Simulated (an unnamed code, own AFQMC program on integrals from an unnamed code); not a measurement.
# SiH3+ (singlet): AFQMC on the coupled-cluster ladder, def2-TZVP

How near does AFQMC come to the top of the ladder for SiH3+ (singlet)?

Computed with the unnamed code, Gaussian basis, and an in-house AFQMC program on its integrals; all values are calculated. Level: def2-TZVP, frozen cores.

Plan: PBE (unrestricted); r2SCAN (unrestricted); PBE0 (unrestricted); B3LYP (unrestricted); wB97M-V (unrestricted); B2PLYP (unrestricted); CCSD(T) on RHF; CCSDT(Q) on RHF; CCSDTQ on RHF; CCSD(T) on RHF; CCSD(T) on RHF; Phaseless AFQMC, CISD trial on RHF; UHF.

## 1. The geometry

The geometry is a PBE0/def2-SVP stationary point (not a proven minimum).

4 atoms, charge 1, spin multiplicity 1.

Atoms are counted from 1 here; the program's logs count them from 0.

Bond lengths: Si1–H2 1.479 Å, Si1–H3 1.479 Å, Si1–H4 1.479 Å. Angles: H2–Si1–H3 120.0°, H2–Si1–H4 120.0°, H3–Si1–H4 120.0°.

## 2. PBE (unrestricted)

File in.yaml:

```yaml
crystal:
  periodic: [false, false, false]
  atoms:
    - {symbol: Si, position_ang: [0.000414, -0.000030, -0.000234]}
    - {symbol: H, position_ang: [0.689985, 0.678666, 1.118349]}
    - {symbol: H, position_ang: [-0.119101, -1.474135, -0.009891]}
    - {symbol: H, position_ang: [-0.571299, 0.795499, -1.108224]}
basis:
  gaussian: {orbitals: def2-TZVP}
total_charge: 1
magnetization: {spin_polarized: true, initial_magnetization: 0}
hamiltonian: {xc: {name: PBE}}
output: {orbitals: {seedname: orbitals}}
```

On the command line:

```console
dft run in.yaml --threads 1 --pin off --events-out ev --progress --plain --max-ram 8192MiB --backend cpu
```

The log of the run:

```text
Functional definition: PBE
  name "PBE"
  cite "Perdew, Burke & Ernzerhof, Phys. Rev. Lett. 77, 3865 (1996) doi:10.1103/PhysRevLett.77.3865"
  parent pbe
  parameter kappa = 0.804
  parameter beta = 0.06672455060314922
  exchange = pbe_x(kappa = kappa, mu = beta*pi^2/3)
  correlation = pbe_c(beta = beta)
384 factors; their error is unknown
mean field evaluation 1: about -7911.6038 eV, gradient 1.0e1 eV
mean field evaluation 2: about -7912.3273 eV, gradient 3.4e0 eV
mean field evaluation 4: about -7912.3976 eV, gradient 3.6e-2 eV
mean field evaluation 8: about -7912.3896 eV, gradient 1.8e-3 eV
mean field -7912.38959180 eV, -290.7749542884 hartree, gradient 3.3e-5 eV, S^2 0.000000; 0 other end points of the search recorded, 0 dependent functions left out
reference -7912.38962566 eV, -290.7749555328 hartree; 8, 8 occupied and 47, 47 virtual orbitals, 384 factors
Total energy: -7912.38962566 eV, -290.7749555328 hartree
```

Run time: 0.65 s. Hardware: 1 thread of AMD EPYC 7R13 (Zen 3), shared host; peak memory 0.73 GiB.

From the report: ⟨S²⟩ of the determinant 0.000 (pure singlet: 0.00).

## 3. r2SCAN (unrestricted)

Edit in.yaml of step 2 so:

```diff
@@ -11,3 +11,2 @@
 magnetization: {spin_polarized: true, initial_magnetization: 0}
-hamiltonian: {xc: {name: PBE}}
-output: {orbitals: {seedname: orbitals}}
+hamiltonian: {xc: {name: r2SCAN}}
```

The command is unchanged.

The log of the run:

```text
Functional definition: r2SCAN
  name "r2SCAN"
  cite "Furness, Kaplan, Ning, Perdew & Sun, J. Phys. Chem. Lett. 11, 8208 (2020) doi:10.1021/acs.jpclett.0c02405"
  cite "Furness, Kaplan, Ning, Perdew & Sun, J. Phys. Chem. Lett. 11, 9248 (2020) doi:10.1021/acs.jpclett.0c03077"
  parent r2scan
  parameter k0 = 0.174
  parameter k1 = 0.065
  parameter a1 = 4.9479
  exchange = r2scan_x(k0 = k0, k1 = k1, a1 = a1)
  correlation = r2scan_c
384 factors; their error is unknown
mean field evaluation 1: about -7915.3701 eV, gradient 8.3e0 eV
mean field evaluation 2: about -7915.8013 eV, gradient 2.4e0 eV
mean field evaluation 4: about -7915.8220 eV, gradient 2.3e-2 eV
mean field evaluation 8: about -7915.8135 eV, gradient 7.7e-4 eV
mean field -7915.81351802 eV, -290.9007812561 hartree, gradient 3.0e-5 eV, S^2 0.000000; 0 other end points of the search recorded, 0 dependent functions left out
reference -7915.81353027 eV, -290.9007817063 hartree; 8, 8 occupied and 47, 47 virtual orbitals, 384 factors
Total energy: -7915.81353027 eV, -290.9007817063 hartree
```

It took 1.3 s on 1 thread of AMD EPYC 7R13 (Zen 3), shared host; peak memory 0.73 GiB.

From the report: ⟨S²⟩ of the determinant 0.000 (pure singlet: 0.00).

## 4. PBE0 (unrestricted)

Edit in.yaml of step 3 so:

```diff
@@ -11,2 +11,3 @@
 magnetization: {spin_polarized: true, initial_magnetization: 0}
-hamiltonian: {xc: {name: r2SCAN}}
+hamiltonian: {xc: {name: PBE0}}
+output: {orbitals: {seedname: orbitals}}
```

Launched as before.

The log of the run:

```text
Functional definition: PBE0
  name "PBE0"
  cite "Adamo & Barone, J. Chem. Phys. 110, 6158 (1999) doi:10.1063/1.478522"
  cite "Perdew, Burke & Ernzerhof, Phys. Rev. Lett. 77, 3865 (1996) doi:10.1103/PhysRevLett.77.3865"
  parent pbe
  parameter a = 0.25
  parameter kappa = 0.804
  parameter beta = 0.06672455060314922
  exchange = (1 - a)*pbe_x(kappa = kappa, mu = beta*pi^2/3) + a*exact_x
  correlation = pbe_c(beta = beta)
400 factors; their error is unknown
mean field evaluation 1: about -7912.9533 eV, gradient 6.9e0 eV
mean field evaluation 2: about -7913.2243 eV, gradient 1.7e0 eV
mean field evaluation 4: about -7913.2331 eV, gradient 1.0e-2 eV
mean field evaluation 8: about -7913.2641 eV, gradient 2.0e-3 eV
mean field -7913.26409041 eV, -290.8070915194 hartree, gradient 2.3e-5 eV, S^2 0.000000; 0 other end points of the search recorded, 0 dependent functions left out
reference -7913.26411567 eV, -290.8070924476 hartree; 8, 8 occupied and 47, 47 virtual orbitals, 400 factors
Total energy: -7913.26411567 eV, -290.8070924476 hartree
```

Wall time 0.73 s (1 thread of AMD EPYC 7R13 (Zen 3), shared host); peak memory 0.73 GiB.

From the report: ⟨S²⟩ of the determinant 0.000 (pure singlet: 0.00).

## 5. B3LYP (unrestricted)

Edit in.yaml of step 4 so:

```diff
@@ -11,3 +11,2 @@
 magnetization: {spin_polarized: true, initial_magnetization: 0}
-hamiltonian: {xc: {name: PBE0}}
-output: {orbitals: {seedname: orbitals}}
+hamiltonian: {xc: {name: B3LYP}}
```

Same command.

The log of the run:

```text
Functional definition: B3LYP
  name "B3LYP"
  cite "Stephens, Devlin, Chabalowski & Frisch, J. Phys. Chem. 98, 11623 (1994) doi:10.1021/j100096a001"
  cite "Becke, Phys. Rev. A 38, 3098 (1988) doi:10.1103/PhysRevA.38.3098"
  cite "Lee, Yang & Parr, Phys. Rev. B 37, 785 (1988) doi:10.1103/PhysRevB.37.785"
  cite "Vosko, Wilk & Nusair, Can. J. Phys. 58, 1200 (1980) doi:10.1139/p80-159"
  parameter a0 = 0.2
  parameter ax = 0.72
  parameter ac = 0.81
  exchange = (1 - a0 - ax)*slater_x + ax*b88_x + a0*exact_x
  correlation = (1 - ac)*vwn_rpa_c + ac*lyp_c
393 factors; their error is unknown
mean field evaluation 1: about -7917.0318 eV, gradient 8.2e0 eV
mean field evaluation 2: about -7917.4522 eV, gradient 2.3e0 eV
mean field evaluation 4: about -7917.4734 eV, gradient 1.4e-2 eV
mean field evaluation 8: about -7917.4967 eV, gradient 2.2e-3 eV
mean field -7917.49669305 eV, -290.9626367977 hartree, gradient 2.9e-5 eV, S^2 0.000000; 0 other end points of the search recorded, 0 dependent functions left out
reference -7917.49689443 eV, -290.9626441983 hartree; 8, 8 occupied and 47, 47 virtual orbitals, 393 factors
Total energy: -7917.49689443 eV, -290.9626441983 hartree
```

It took 0.7 s on 1 thread of AMD EPYC 7R13 (Zen 3), shared host; peak memory 0.73 GiB.

From the report: ⟨S²⟩ of the determinant 0.000 (pure singlet: 0.00).

## 6. wB97M-V (unrestricted)

Edit in.yaml of step 5 so:

```diff
@@ -11,2 +11,3 @@
 magnetization: {spin_polarized: true, initial_magnetization: 0}
-hamiltonian: {xc: {name: B3LYP}}
+hamiltonian: {xc: {name: wB97M-V}}
+output: {orbitals: {seedname: orbitals}}
```

Launched as before.

The log of the run, cut to the lines that bear on the results:

```text
Functional definition: wB97M-V
  name "wB97M-V"
  cite "Mardirossian & Head-Gordon, J. Chem. Phys. 144, 214110 (2016) doi:10.1063/1.4952647"
  cite "Becke, J. Chem. Phys. 107, 8554 (1997) doi:10.1063/1.475007"
  cite "Vydrov & Van Voorhis, J. Chem. Phys. 133, 244103 (2010) doi:10.1063/1.3521275"
  # Of w^i u^j: cxij and so on, Table III.
[...]
  gx(w, u) = 1 - cx + cx01*u + cx10*w
  gss(w, u) = css00 + css04*u^4 + css10*w + css20*w^2 + css43*w^4*u^3
  gos(w, u) = cos00 + cos10*w + (cos20 + cos21*u)*w^2 + (cos60 + cos61*u)*w^6
[...]
      + integral(e_c_pw_mod_opposite_spin*gos(b97_w_opposite, b97_u_opposite)) + vv10(b, c)
384 factors; their error is unknown
115 factors; integrals over basis functions are off by at most 1.6e-5 eV
[...]
mean field -7915.89231565 eV, -290.9036770157 hartree, gradient 1.4e-5 eV, S^2 0.000000; 0 other end points of the search recorded, 0 dependent functions left out
reference -7915.89235560 eV, -290.9036784837 hartree; 8, 8 occupied and 47, 47 virtual orbitals, 384 factors
Total energy: -7915.89235560 eV, -290.9036784837 hartree
```

Run time: 2 s. Hardware: 1 thread of AMD EPYC 7R13 (Zen 3), shared host; peak memory 0.73 GiB.

From the report: ⟨S²⟩ of the determinant 0.000 (pure singlet: 0.00).

## 7. B2PLYP (unrestricted)

Edit in.yaml of step 6 so:

```diff
@@ -11,3 +11,3 @@
 magnetization: {spin_polarized: true, initial_magnetization: 0}
-hamiltonian: {xc: {name: wB97M-V}}
-output: {orbitals: {seedname: orbitals}}
+hamiltonian: {xc: {name: B2PLYP}}
+correlation: {electrons: outside_noble_gas}
```

Same command.

The log of the run, cut to the lines that bear on the results:

```text
Functional definition: B2PLYP
  name "B2PLYP"
  cite "Grimme, J. Chem. Phys. 124, 034108 (2006) doi:10.1063/1.2148954"
  cite "Becke, Phys. Rev. A 38, 3098 (1988) doi:10.1103/PhysRevA.38.3098"
  cite "Lee, Yang & Parr, Phys. Rev. B 37, 785 (1988) doi:10.1103/PhysRevB.37.785"
[...]
364 factors; integrals over basis functions are off by at most 9.4e-4 eV
[...]
mean field -7912.52327493 eV, -290.7798670527 hartree, gradient 6.4e-6 eV, S^2 0.000000; 0 other end points of the search recorded, 0 dependent functions left out
5 core orbitals not correlated: weight in the atoms' cores, before any rotation towards them, 1.000 or more for the frozen orbitals, at most 0.000 for the correlated occupied ones
reference -7912.52340198 eV, -290.7798717217 hartree; 3, 3 occupied and 47, 47 virtual orbitals, 364 factors
second order -3.19975110 eV of doubles, -0.00000000 eV of singles
Total energy: -7913.38733478 eV, -290.8116206664 hartree
```

Run time: 0.82 s. Hardware: 1 thread of AMD EPYC 7R13 (Zen 3), shared host; peak memory 0.73 GiB.

From the report: ⟨S²⟩ of the determinant 0.000 (pure singlet: 0.00).

## 8. CCSD(T) on RHF

Edit in.yaml of step 7 so:

```diff
@@ -10,4 +10,3 @@
 total_charge: 1
-magnetization: {spin_polarized: true, initial_magnetization: 0}
-hamiltonian: {xc: {name: B2PLYP}}
-correlation: {electrons: outside_noble_gas}
+magnetization: {spin_polarized: false}
+correlation: {method: ccsd_t, electrons: outside_noble_gas, hamiltonian_folder: ham}
```

On the command line:

```console
dft run in.yaml --threads 1 --pin off --events-out ev --progress --plain --max-ram 24576MiB --backend cuda --devices 0, --max-vram 18GiB
```

The log of the run, cut to the lines that bear on the results:

```text
Functional definition: HF
  name "HF"
  cite "Fock, Z. Phys. 61, 126 (1930) doi:10.1007/BF01340294"
  parent pbe
[...]
364 factors; integrals over basis functions are off by at most 9.4e-4 eV
[...]
mean field -7901.04231191 eV, -290.3579494438 hartree, gradient 1.0e-6 eV, S^2 0.000000; 0 other end points of the search recorded, 0 dependent functions left out
5 core orbitals not correlated: weight in the atoms' cores, before any rotation towards them, 1.000 or more for the frozen orbitals, at most 0.000 for the correlated occupied ones
reference -7901.04231191 eV, -290.3579494438 hartree; 3, 3 occupied and 47, 47 virtual orbitals, 364 factors
second order -2.57794763 eV of doubles, -0.00000000 eV of singles
cycle   1  -3.07373298 eV  change   -5.0e-1 eV  update   5.1e-2
[...]
cycle   8  -3.26883657 eV  change   -5.1e-7 eV  update   4.5e-6
perturbative correction -0.05622568 eV, -0.0020662556 hartree
Total energy: -7904.36737416 eV, -290.4801432276 hartree
```

Run time: 10 s. Hardware: 1 × NVIDIA H100 80GB HBM3 with 1 thread of AMD EPYC 7R13 (Zen 3), shared host; peak host memory 0.75 GiB.

From the report: correlation -3.3251 eV; T1 0.009; largest double amplitude 0.04.

This run also writes the integrals to the folder ham.

## 9. CCSDT(Q) on RHF

Edit in.yaml of step 8 so:

```diff
@@ -11,2 +11,2 @@
 magnetization: {spin_polarized: false}
-correlation: {method: ccsd_t, electrons: outside_noble_gas, hamiltonian_folder: ham}
+correlation: {method: ccsdt_q, electrons: outside_noble_gas}
```

Same command.

The log of the run, cut to the lines that bear on the results:

```text
Functional definition: HF
  name "HF"
  cite "Fock, Z. Phys. 61, 126 (1930) doi:10.1007/BF01340294"
  parent pbe
[...]
755 factors; integrals over basis functions are off by at most 1.8e-7 eV
[...]
mean field -7901.04231752 eV, -290.3579496500 hartree, gradient 1.0e-6 eV, S^2 0.000000; 0 other end points of the search recorded, 0 dependent functions left out
5 core orbitals not correlated: weight in the atoms' cores, before any rotation towards them, 1.000 or more for the frozen orbitals, at most 0.000 for the correlated occupied ones
reference -7901.04231752 eV, -290.3579496500 hartree; 3, 3 occupied and 47, 47 virtual orbitals, 755 factors
second order -2.57797853 eV of doubles, -0.00000000 eV of singles
cycle   1  -3.07371127 eV  change   -5.0e-1 eV  update   5.4e-2
[...]
cycle  11  -3.33929157 eV  change   -4.5e-7 eV  update   3.6e-7
perturbative correction -0.00134172 eV, -0.0000493071 hartree
Total energy: -7904.38295080 eV, -290.4807156587 hartree
```

Wall time 10 s (1 × NVIDIA H100 80GB HBM3 with 1 thread of AMD EPYC 7R13 (Zen 3), shared host); peak host memory 0.77 GiB.

From the report: correlation -3.3406 eV; T1 0.010; largest double amplitude 0.05.

(Part 1 of 2 ends here.)
